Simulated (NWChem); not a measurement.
# NOF (nitrosyl fluoride): PBE0/def2-TZVPP

What is the vertical ionisation energy of NOF (nitrosyl fluoride) at PBE0/def2-TZVPP? 

The results are computed with NWChem 7.3.0.

3 further runs of the same task are left out: 3 set aside as unsound or not needed. Runs told in other sessions of the task aren't counted.

**Experimental background.**

From NIST CCCBDB; in doubt, as an older value, an estimate or one at odds with other calculations, for the gas: dipole moment 1.81 D.

The results are compared with them further down.

**1. The structure to begin with**

The species is NOF (3 atoms), meant as a singlet with charge 0. As SMILES, `O=NF`. Geometry: relaxed at PBE0-D4/def2-TZVP.

Bond lengths: O1–N2 1.127 Å, N2–F3 1.483 Å. Angles: O1–N2–F3 110.4°.

**2. Energy and gradient at PBE0/def2-TZVPP**

Contents of test.nw:

```
start test
title "FNO"
memory 2200 mb

geometry units atomic noautosym nocenter noautoz
  O   1.64094368  0.45914676  0.95382036
  N   0.28143691 -0.91186844  0.05652171
  F  -1.92239949  0.45274058 -1.01034207
end

basis spherical bse
  * library def2-TZVPP
end

dft
  xc pbe0
  grid fine
  convergence energy 1e-08
  maxiter 100
  mulliken
  print medium
end

task dft gradient
```

The run is started by

```console
nwchem test.nw > test.out
```

Output:

```text
[...]
          Wavefunction type:  closed shell.
          No. of atoms     :     3
          No. of electrons :    24
[...]
          Charge           :     0
          Spin multiplicity:     1
[...]
          AO basis - number of functions:    93
[...]
              XC Information
              --------------
                         PBE0 Method XC Functional
                     Hartree-Fock (Exact) Exchange  0.250
          PerdewBurkeErnzerhof Exchange Functional  0.750
            Perdew 1991 LDA Correlation Functional  1.000 local
           PerdewBurkeErnz. Correlation Functional  1.000 non-local
[...]
 d= 0,ls=0.0,diis     1   -229.4309383981 -2.96D+02  1.51D-02  1.55D+00     2.2
[...]
 d= 0,ls=0.0,diis    11   -229.5812946548 -1.60D-09  7.08D-07  3.47D-08    18.2
         Total DFT energy =     -229.581294654766
      One electron energy =     -448.156343877237
           Coulomb energy =      177.675098127203
    Exchange-Corr. energy =      -25.572970710771
 Nuclear repulsion energy =       66.472921806040
[...]
      Total Density - Mulliken Population Analysis
     ---------------------------------------------
    Atom       Charge   Shell Charges
 -----------   ------   -------------------------------------------------------
    1 O    8     8.04   0.79  1.18  0.62  0.98  0.29  1.86  1.75  0.52  0.01  0.04  0.00
    2 N    7     6.75   0.82  1.15  0.67  0.85  0.35  1.30  1.19  0.25  0.02  0.12  0.01
    3 F    9     9.21   0.77  1.20  0.63  0.99  0.35  2.23  2.08  0.94  0.00  0.01  0.00
[...]
  wavefunction    = closed shell
                         DFT ENERGY GRADIENTS
    atom               coordinates                        gradient
                 x          y          z           x          y          z
   1 O       1.640944   0.459147   0.953820   -0.000015  -0.000010  -0.000010
   2 N       0.281437  -0.911868   0.056522    0.000004   0.000014   0.000004
   3 F      -1.922399   0.452741  -1.010342    0.000011  -0.000004   0.000006
[...]
```

It took 28 s on 1 thread of Intel Xeon Platinum 8375C at 2.90GHz (Ice Lake), shared host; peak memory 0.12 GiB.

**3. The doublet cation: the energy at UPBE0/def2-TZVPP**

Contents of run.py:

```python
from ase import Atoms
from ase.calculators.nwchem import NWChem

system = Atoms('ONF', positions=[
    [0.868350, 0.242970, 0.504740],
    [0.148930, -0.482540, 0.029910],
    [-1.017290, 0.239580, -0.534650],
])

calc = NWChem(
    label='nw',
    theory='dft',
    memory='2200 mb',
    basis='def2-TZVPP',
    basispar='spherical bse',
    charge=1,
    dft={'xc': 'pbe0', 'mult': '2', 'grid': 'fine', 'convergence': 'energy 1e-08', 'iterations': '100', 'mulliken': None},
    task='energy',
)
system.calc = calc

e = system.get_potential_energy()
print(f"E = {e:.6f} eV")
```

The run is started by

```console
export ASE_NWCHEM_COMMAND="nwchem PREFIX.nwi > PREFIX.nwo"
python run.py
```

Output:

```text
E = -6234.260846 eV
```

The calculator wrote nw.nwi:

```
title "nw"

permanent_dir nw

scratch_dir nw

start nw

geometry units angstrom nocenter noautosym noautoz
  O  8.6834999999999996e-01 2.4296999999999999e-01 5.0473999999999997e-01
  N  1.4893000000000001e-01 -4.8254000000000002e-01 2.9909999999999999e-02
  F  -1.0172900000000000e+00 2.3957999999999999e-01 -5.3464999999999996e-01
end

charge 1

memory 2200 mb

basis spherical bse noprint
   * library def2-TZVPP
end

dft
  xc pbe0
  mult 2
  grid fine
  convergence energy 1e-08
  iterations 100
  mulliken
end

task dft energy
```

nw.nwo:

```text
Northwest Computational Chemistry Package (NWChem) 7.3.0
             --------------------------------------------------------

           Job information
           ---------------

    nwchem branch   = 7.3.0
    use scalapack   = T
    input           = nw.nwi
    prefix          = nw.
    data base       = nw/nw.db
    status          = startup
    nproc           =        1

           Memory information
           ------------------

    heap     =     72089594 doubles =      550.0 Mbytes
    stack    =     72089599 doubles =      550.0 Mbytes
    global   =    144179200 doubles =     1100.0 Mbytes (distinct from heap & stack)
    total    =    288358393 doubles =     2200.0 Mbytes
    verify   = yes
    hardfail = no

           Directory information
           ---------------------

  0 permanent = nw
  0 scratch   = nw

                                NWChem Input Module
                                -------------------

                                        nw
                                        --

 Scaling coordinates for geometry "geometry" by  1.889725989
 (inverse scale =  0.529177249)

                             Geometry "geometry" -> ""
                             -------------------------

 Output coordinates in angstroms (scale by  1.889725989 to convert to a.u.)

[... 15 lines left out ...]
            Nuclear Dipole moment (a.u.)
[... 40 lines left out ...]
  convergence criterion.
[... 16 lines left out ...]
          Convergence on density requested:  1.00D-05
[... 22 lines left out ...]
          Spatial weights used:  Erf1
[... 3 lines left out ...]
          Convergence aids based upon iterative change in
[... 80 lines left out ...]
         Total DFT energy =     -229.104862213631
[... 1 line left out ...]
           Coulomb energy =      168.454597222389
[... 1 line left out ...]
 Nuclear repulsion energy =       66.472926509786
[... 662 lines left out ...]
                     DFT Final Beta Molecular Orbital Analysis
[... 727 lines left out ...]
   alpha     71     72     73     74     75     76     77     78     79     80
    beta     71     72     73     74     75     76     77     78     79     80
 overlap   0.999  0.999  0.999  0.999  0.993  0.965  0.850  0.959  0.854  0.984

   alpha     81     82     83     84     85     86     87     88     89     90
    beta     81     82     83     84     85     86     87     88     89     90
 overlap   0.890  0.890  1.000  0.998  0.999  0.999  0.999  0.999  0.999  1.000

   alpha     91     92     93
    beta     91     92     93
 overlap   1.000  1.000  1.000

     --------------------------
     Expectation value of S2:
     --------------------------
      <S2> =      0.7698 (Exact =     0.7500)

 center of mass
 --------------
 x =  -0.12929091 y =   0.06482928 z =  -0.06423198

 moments of inertia (a.u.)
 ------------------
          52.491564378682           7.667091243869         -61.750760387115
           7.667091243869         147.358110190622           2.203131703465
         -61.750760387115           2.203131703465         132.274227252274

     Multipole analysis of the density
     ---------------------------------

     L   x y z        total         alpha         beta         nuclear
     -   - - -        -----         -----         ----         -------
     0   0 0 0      1.000000    -12.000000    -11.000000     24.000000

     1   1 0 0      0.447056      1.416149      1.234894     -2.203987
[... 8 lines of this table left out ...]
     2   0 0 2     -8.910845    -13.267609    -12.130903     16.487667

 Task  times  cpu:       23.7s     wall:       23.7s
 Total times  cpu:       23.8s     wall:       23.8s
```

Wall time 25 s (1 thread of Intel Xeon Platinum 8375C at 2.90GHz (Ice Lake), shared host); peak memory 0.11 GiB.

**4. Summary of results**

At PBE0/def2-TZVPP:

| quantity | value |
| --- | --- |
| singlet NOF: total energy | -229.58129 Eh |
| singlet NOF: dipole moment | 1.40 D |
| singlet NOF: HOMO energy | -9.77 eV |
| singlet NOF: LUMO energy | -3.25 eV |
| singlet NOF: HOMO–LUMO gap | 6.53 eV |
| singlet NOF: largest force on an atom | 0.001 eV/Å |
| doublet cation: total energy | -229.10486 Eh |
| doublet cation: HOMO energy (highest over α and β) | -21.21 eV |
| doublet cation: LUMO energy (lowest over α and β) | -16.17 eV |
| doublet cation: ⟨S²⟩ | 0.770 |
| vertical ionisation energy (to the doublet cation) | 12.964 eV |

What this shows: The vertical ionisation energy comes to 12.96 eV (299 kcal/mol). The negative HOMO energy of the first species, 9.77 eV, lies 3.19 eV below that difference. At PBE0/def2-TZVPP: The measured dipole moment is 1.81 D (NIST CCCBDB; in doubt, as an older value, an estimate or one at odds with other calculations); the computed value is 0.41 D (22 %) too low. Mulliken charges (doublet cation) run from +0.13 on F3 to +0.58 on N2.
